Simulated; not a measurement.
# HS (doublet): PBE, BLYP, r2SCAN, B97M-V, PBE0, B3LYP, wB97M-V, B2PLYP over vertical spin and charge gaps, def2-QZVPP

How well do these functionals follow the top wave-function level for HS (doublet) over vertical spin and charge gaps?

Method: def2-QZVPP, all electrons in the functionals, frozen cores in the correlation of double hybrids and RPA; program: unnamed code, Gaussian basis.

The runs, in order: PBE, BLYP, r2SCAN, B97M-V, PBE0, B3LYP, wB97M-V, B2PLYP, at charge 0, doublet; charge 0, quartet; charge 1, singlet; charge 1, triplet.

2 further runs of the same task are left out: 2 set aside as unsound or not needed.

**1. The system**

The geometry is a PBE0/def2-TZVP stationary point (not a proven minimum).

2 atoms, charge 0, spin multiplicity 2.

Atoms are counted from 1 here; the program's logs count them from 0.

Bond lengths: S1–H2 1.346 Å.

No dispersion term is added; B97M-V, wB97M-V hold VV10 nonlocal correlation. B3LYP takes the VWN-RPA correlation.

The geometry shown and the zero of energy belong to the point charge 0, doublet. The yardstick, UCCSD(T), and other wave-function levels (R restricted, U unrestricted, valence and pair active spaces) come from earlier runs.

**2. PBE, charge 0, doublet**

File in.yaml:

```yaml
crystal:
  periodic: [false, false, false]
  atoms:
    - {symbol: S, position_ang: [0.000000, 0.000000, 0.000000]}
    - {symbol: H, position_ang: [0.000000, 0.000000, 1.345800]}
basis:
  gaussian: {orbitals: "def2-QZVPP.json"}
magnetization: {spin_polarized: true, initial_magnetization: 1}
hamiltonian: {xc: {name: PBE}}
output: {orbitals: {seedname: orbitals}}
```

Run with:

```
$ dft run in.yaml --threads 1 --pin off --events-out ev --progress --plain --max-ram 2393MiB
```

Output, cut to the lines that bear on the results:

```text
Functional definition: PBE
  name "PBE"
  cite "Perdew, Burke & Ernzerhof, Phys. Rev. Lett. 77, 3865 (1996) doi:10.1103/PhysRevLett.77.3865"
  parent pbe
[...]
390 factors; their error is unknown
[...]
mean field -10846.23934986 eV, -398.5919442623 hartree, gradient 3.0e-5 eV, S^2 0.754181; 3 other end points of the search recorded, 0 dependent functions left out
reference -10846.23937734 eV, -398.5919452720 hartree; 9, 8 occupied and 91, 92 virtual orbitals, 390 factors
Total energy: -10846.23937734 eV, -398.5919452720 hartree
```

Wall time 1.3 s (1 thread of Arm Neoverse V2, shared host).

From the report: ⟨S²⟩ of the determinant 0.754 (pure doublet: 0.75).

**3. PBE, charge 0, quartet**

in.yaml: that of step 2 with these lines changed.

```diff
@@ -7,3 +7,3 @@
   gaussian: {orbitals: "def2-QZVPP.json"}
-magnetization: {spin_polarized: true, initial_magnetization: 1}
+magnetization: {spin_polarized: true, initial_magnetization: 3}
 hamiltonian: {xc: {name: PBE}}
```

Launched as before.

Output, cut to the lines that bear on the results:

```text
Functional definition: PBE
  name "PBE"
  cite "Perdew, Burke & Ernzerhof, Phys. Rev. Lett. 77, 3865 (1996) doi:10.1103/PhysRevLett.77.3865"
  parent pbe
[...]
390 factors; their error is unknown
[...]
mean field -10840.83246958 eV, -398.3932450770 hartree, gradient 2.4e-5 eV, S^2 3.752118; 0 other end points of the search recorded, 0 dependent functions left out
reference -10840.83249797 eV, -398.3932461200 hartree; 10, 7 occupied and 90, 93 virtual orbitals, 390 factors
Total energy: -10840.83249797 eV, -398.3932461200 hartree
```

Wall time 0.9 s (1 thread of Arm Neoverse V2, shared host).

From the report: ⟨S²⟩ of the determinant 3.752 (pure quartet: 3.75).

From charge 0, doublet: +124.7 kcal/mol.

**4. PBE, charge 1, singlet**

in.yaml: that of step 3 with these lines changed.

```diff
@@ -7,3 +7,4 @@
   gaussian: {orbitals: "def2-QZVPP.json"}
-magnetization: {spin_polarized: true, initial_magnetization: 3}
+total_charge: 1
+magnetization: {spin_polarized: true, initial_magnetization: 0}
 hamiltonian: {xc: {name: PBE}}
```

Same command.

Output, cut to the lines that bear on the results:

```text
Functional definition: PBE
  name "PBE"
  cite "Perdew, Burke & Ernzerhof, Phys. Rev. Lett. 77, 3865 (1996) doi:10.1103/PhysRevLett.77.3865"
  parent pbe
[...]
390 factors; their error is unknown
[...]
mean field -10835.40948461 eV, -398.1939540549 hartree, gradient 1.8e-5 eV, S^2 1.009168; 4 other end points of the search recorded, 0 dependent functions left out
reference -10835.40951542 eV, -398.1939551873 hartree; 8, 8 occupied and 92, 92 virtual orbitals, 390 factors
Total energy: -10835.40951542 eV, -398.1939551873 hartree
```

It took 3.5 s on 1 thread of Arm Neoverse V2, shared host.

From the report: ⟨S²⟩ of the determinant 1.009 (pure singlet: 0.00). The determinant is far from a pure spin state, so its energy mixes those of several spin states (harmless only where they are near-degenerate, as at dissociation).

From charge 0, doublet: +249.7 kcal/mol.

**5. PBE, charge 1, triplet**

in.yaml: that of step 4 with these lines changed.

```diff
@@ -8,3 +8,3 @@
 total_charge: 1
-magnetization: {spin_polarized: true, initial_magnetization: 0}
+magnetization: {spin_polarized: true, initial_magnetization: 2}
 hamiltonian: {xc: {name: PBE}}
```

Launched as before.

Output, cut to the lines that bear on the results:

```text
Functional definition: PBE
  name "PBE"
  cite "Perdew, Burke & Ernzerhof, Phys. Rev. Lett. 77, 3865 (1996) doi:10.1103/PhysRevLett.77.3865"
  parent pbe
[...]
390 factors; their error is unknown
[...]
mean field -10835.85347981 eV, -398.2102705777 hartree, gradient 1.8e-5 eV, S^2 2.006006; 0 other end points of the search recorded, 0 dependent functions left out
reference -10835.85351212 eV, -398.2102717649 hartree; 9, 7 occupied and 91, 93 virtual orbitals, 390 factors
Total energy: -10835.85351212 eV, -398.2102717649 hartree
```

Wall time 1 s (1 thread of Arm Neoverse V2, shared host).

From the report: ⟨S²⟩ of the determinant 2.006 (pure triplet: 2.00).

From charge 0, doublet: +239.5 kcal/mol.

**6. BLYP, charge 0, doublet**

File in.yaml:

```yaml
crystal:
  periodic: [false, false, false]
  atoms:
    - {symbol: S, position_ang: [0.000000, 0.000000, 0.000000]}
    - {symbol: H, position_ang: [0.000000, 0.000000, 1.345800]}
basis:
  gaussian: {orbitals: "def2-QZVPP.json"}
magnetization: {spin_polarized: true, initial_magnetization: 1}
hamiltonian: {xc: {name: BLYP}}
```

Same command.

Output, cut to the lines that bear on the results:

```text
Functional definition: BLYP
  name "BLYP"
  cite "Becke, Phys. Rev. A 38, 3098 (1988) doi:10.1103/PhysRevA.38.3098"
  cite "Lee, Yang & Parr, Phys. Rev. B 37, 785 (1988) doi:10.1103/PhysRevB.37.785"
[...]
390 factors; their error is unknown
[...]
mean field -10851.04907734 eV, -398.7686984869 hartree, gradient 1.0e-5 eV, S^2 0.753339; 3 other end points of the search recorded, 0 dependent functions left out
reference -10851.04930137 eV, -398.7687067200 hartree; 9, 8 occupied and 91, 92 virtual orbitals, 390 factors
Total energy: -10851.04930137 eV, -398.7687067200 hartree
```

It took 1.4 s on 1 thread of Arm Neoverse V2, shared host.

From the report: ⟨S²⟩ of the determinant 0.753 (pure doublet: 0.75).

**7. BLYP, charge 0, quartet**

in.yaml: that of step 6 with these lines changed.

```diff
@@ -7,3 +7,3 @@
   gaussian: {orbitals: "def2-QZVPP.json"}
-magnetization: {spin_polarized: true, initial_magnetization: 1}
+magnetization: {spin_polarized: true, initial_magnetization: 3}
 hamiltonian: {xc: {name: BLYP}}
```

Launched as before.

Output, cut to the lines that bear on the results:

```text
Functional definition: BLYP
  name "BLYP"
  cite "Becke, Phys. Rev. A 38, 3098 (1988) doi:10.1103/PhysRevA.38.3098"
  cite "Lee, Yang & Parr, Phys. Rev. B 37, 785 (1988) doi:10.1103/PhysRevB.37.785"
[...]
390 factors; their error is unknown
[...]
mean field -10845.57472047 eV, -398.5675195826 hartree, gradient 2.5e-5 eV, S^2 3.751588; 0 other end points of the search recorded, 0 dependent functions left out
reference -10845.57493757 eV, -398.5675275611 hartree; 10, 7 occupied and 90, 93 virtual orbitals, 390 factors
Total energy: -10845.57493757 eV, -398.5675275611 hartree
```

Run time: 0.96 s. Hardware: 1 thread of Arm Neoverse V2, shared host.

From the report: ⟨S²⟩ of the determinant 3.752 (pure quartet: 3.75).

From charge 0, doublet: +126.2 kcal/mol.

**8. BLYP, charge 1, singlet**

in.yaml: that of step 7 with these lines changed.

```diff
@@ -7,3 +7,4 @@
   gaussian: {orbitals: "def2-QZVPP.json"}
-magnetization: {spin_polarized: true, initial_magnetization: 3}
+total_charge: 1
+magnetization: {spin_polarized: true, initial_magnetization: 0}
 hamiltonian: {xc: {name: BLYP}}
```

Launched as before.

Output, cut to the lines that bear on the results:

```text
Functional definition: BLYP
  name "BLYP"
  cite "Becke, Phys. Rev. A 38, 3098 (1988) doi:10.1103/PhysRevA.38.3098"
  cite "Lee, Yang & Parr, Phys. Rev. B 37, 785 (1988) doi:10.1103/PhysRevB.37.785"
[...]
390 factors; their error is unknown
[...]
mean field -10840.34928567 eV, -398.3754883958 hartree, gradient 2.1e-5 eV, S^2 1.007544; 4 other end points of the search recorded, 0 dependent functions left out
reference -10840.34951230 eV, -398.3754967242 hartree; 8, 8 occupied and 92, 92 virtual orbitals, 390 factors
Total energy: -10840.34951230 eV, -398.3754967242 hartree
```

It took 3.9 s on 1 thread of Arm Neoverse V2, shared host.

From the report: ⟨S²⟩ of the determinant 1.008 (pure singlet: 0.00). The determinant is far from a pure spin state, so its energy mixes those of several spin states (harmless only where they are near-degenerate, as at dissociation).

From charge 0, doublet: +246.7 kcal/mol.

**9. BLYP, charge 1, triplet**

in.yaml: that of step 8 with these lines changed.

```diff
@@ -8,3 +8,3 @@
 total_charge: 1
-magnetization: {spin_polarized: true, initial_magnetization: 0}
+magnetization: {spin_polarized: true, initial_magnetization: 2}
 hamiltonian: {xc: {name: BLYP}}
```

Launched as before.

Output, cut to the lines that bear on the results:

```text
Functional definition: BLYP
  name "BLYP"
  cite "Becke, Phys. Rev. A 38, 3098 (1988) doi:10.1103/PhysRevA.38.3098"
  cite "Lee, Yang & Parr, Phys. Rev. B 37, 785 (1988) doi:10.1103/PhysRevB.37.785"
[...]
390 factors; their error is unknown
[...]
mean field -10840.72025873 eV, -398.3891214044 hartree, gradient 5.1e-5 eV, S^2 2.004626; 0 other end points of the search recorded, 0 dependent functions left out
reference -10840.72048563 eV, -398.3891297425 hartree; 9, 7 occupied and 91, 93 virtual orbitals, 390 factors
Total energy: -10840.72048563 eV, -398.3891297425 hartree
```

It took 1.2 s on 1 thread of Arm Neoverse V2, shared host.

From the report: ⟨S²⟩ of the determinant 2.005 (pure triplet: 2.00).

From charge 0, doublet: +238.2 kcal/mol.

**10. r2SCAN, charge 0, doublet**

File in.yaml:

```yaml
crystal:
  periodic: [false, false, false]
  atoms:
    - {symbol: S, position_ang: [0.000000, 0.000000, 0.000000]}
    - {symbol: H, position_ang: [0.000000, 0.000000, 1.345800]}
basis:
  gaussian: {orbitals: "def2-QZVPP.json"}
magnetization: {spin_polarized: true, initial_magnetization: 1}
hamiltonian: {xc: {name: r2SCAN}}
```

The command is unchanged.

Output, cut to the lines that bear on the results:

```text
Functional definition: r2SCAN
  name "r2SCAN"
  cite "Furness, Kaplan, Ning, Perdew & Sun, J. Phys. Chem. Lett. 11, 8208 (2020) doi:10.1021/acs.jpclett.0c02405"
  cite "Furness, Kaplan, Ning, Perdew & Sun, J. Phys. Chem. Lett. 11, 9248 (2020) doi:10.1021/acs.jpclett.0c03077"
  parent r2scan
[...]
390 factors; their error is unknown
[...]
mean field -10850.20601255 eV, -398.7377164272 hartree, gradient 2.8e-5 eV, S^2 0.758110; 1 other end points of the search recorded, 0 dependent functions left out
reference -10850.20602253 eV, -398.7377167943 hartree; 9, 8 occupied and 91, 92 virtual orbitals, 390 factors
Total energy: -10850.20602253 eV, -398.7377167943 hartree
```

Run time: 3.1 s. Hardware: 1 thread of Arm Neoverse V2, shared host.

From the report: ⟨S²⟩ of the determinant 0.758 (pure doublet: 0.75).

**11. r2SCAN, charge 0, quartet**

in.yaml: that of step 10 with these lines changed.

```diff
@@ -7,3 +7,3 @@
   gaussian: {orbitals: "def2-QZVPP.json"}
-magnetization: {spin_polarized: true, initial_magnetization: 1}
+magnetization: {spin_polarized: true, initial_magnetization: 3}
 hamiltonian: {xc: {name: r2SCAN}}
```

The command is unchanged.

Output, cut to the lines that bear on the results:

```text
Functional definition: r2SCAN
  name "r2SCAN"
  cite "Furness, Kaplan, Ning, Perdew & Sun, J. Phys. Chem. Lett. 11, 8208 (2020) doi:10.1021/acs.jpclett.0c02405"
  cite "Furness, Kaplan, Ning, Perdew & Sun, J. Phys. Chem. Lett. 11, 9248 (2020) doi:10.1021/acs.jpclett.0c03077"
  parent r2scan
[...]
390 factors; their error is unknown
[...]
mean field -10844.78063660 eV, -398.5383375386 hartree, gradient 2.2e-5 eV, S^2 3.754199; 0 other end points of the search recorded, 0 dependent functions left out
reference -10844.78064720 eV, -398.5383379284 hartree; 10, 7 occupied and 90, 93 virtual orbitals, 390 factors
Total energy: -10844.78064720 eV, -398.5383379284 hartree
```

It took 2.4 s on 1 thread of Arm Neoverse V2, shared host.

From the report: ⟨S²⟩ of the determinant 3.754 (pure quartet: 3.75).

From charge 0, doublet: +125.1 kcal/mol.

**12. r2SCAN, charge 1, singlet**

in.yaml: that of step 11 with these lines changed.

```diff
@@ -7,3 +7,4 @@
   gaussian: {orbitals: "def2-QZVPP.json"}
-magnetization: {spin_polarized: true, initial_magnetization: 3}
+total_charge: 1
+magnetization: {spin_polarized: true, initial_magnetization: 0}
 hamiltonian: {xc: {name: r2SCAN}}
```

The command is unchanged.

Output, cut to the lines that bear on the results:

```text
Functional definition: r2SCAN
  name "r2SCAN"
  cite "Furness, Kaplan, Ning, Perdew & Sun, J. Phys. Chem. Lett. 11, 8208 (2020) doi:10.1021/acs.jpclett.0c02405"
  cite "Furness, Kaplan, Ning, Perdew & Sun, J. Phys. Chem. Lett. 11, 9248 (2020) doi:10.1021/acs.jpclett.0c03077"
  parent r2scan
[...]
390 factors; their error is unknown
[...]
mean field -10839.43599369 eV, -398.3419255347 hartree, gradient 2.1e-5 eV, S^2 1.018756; 4 other end points of the search recorded, 0 dependent functions left out
reference -10839.43600440 eV, -398.3419259281 hartree; 8, 8 occupied and 92, 92 virtual orbitals, 390 factors
Total energy: -10839.43600440 eV, -398.3419259281 hartree
```

Run time: 10 s. Hardware: 1 thread of Arm Neoverse V2, shared host.

From the report: ⟨S²⟩ of the determinant 1.019 (pure singlet: 0.00). The determinant is far from a pure spin state, so its energy mixes those of several spin states (harmless only where they are near-degenerate, as at dissociation).

From charge 0, doublet: +248.4 kcal/mol.

**13. r2SCAN, charge 1, triplet**

in.yaml: that of step 12 with these lines changed.

```diff
@@ -8,3 +8,3 @@
 total_charge: 1
-magnetization: {spin_polarized: true, initial_magnetization: 0}
+magnetization: {spin_polarized: true, initial_magnetization: 2}
 hamiltonian: {xc: {name: r2SCAN}}
```

The command is unchanged.

Output, cut to the lines that bear on the results:

```text
Functional definition: r2SCAN
  name "r2SCAN"
  cite "Furness, Kaplan, Ning, Perdew & Sun, J. Phys. Chem. Lett. 11, 8208 (2020) doi:10.1021/acs.jpclett.0c02405"
  cite "Furness, Kaplan, Ning, Perdew & Sun, J. Phys. Chem. Lett. 11, 9248 (2020) doi:10.1021/acs.jpclett.0c03077"
  parent r2scan
[...]
390 factors; their error is unknown
[...]
mean field -10839.83528951 eV, -398.3565993853 hartree, gradient 4.9e-5 eV, S^2 2.011499; 0 other end points of the search recorded, 0 dependent functions left out
reference -10839.83530043 eV, -398.3565997866 hartree; 9, 7 occupied and 91, 93 virtual orbitals, 390 factors
Total energy: -10839.83530043 eV, -398.3565997866 hartree
```

Run time: 2.1 s. Hardware: 1 thread of Arm Neoverse V2, shared host.

From the report: ⟨S²⟩ of the determinant 2.011 (pure triplet: 2.00).

From charge 0, doublet: +239.2 kcal/mol.

[end of part 1 of 3]
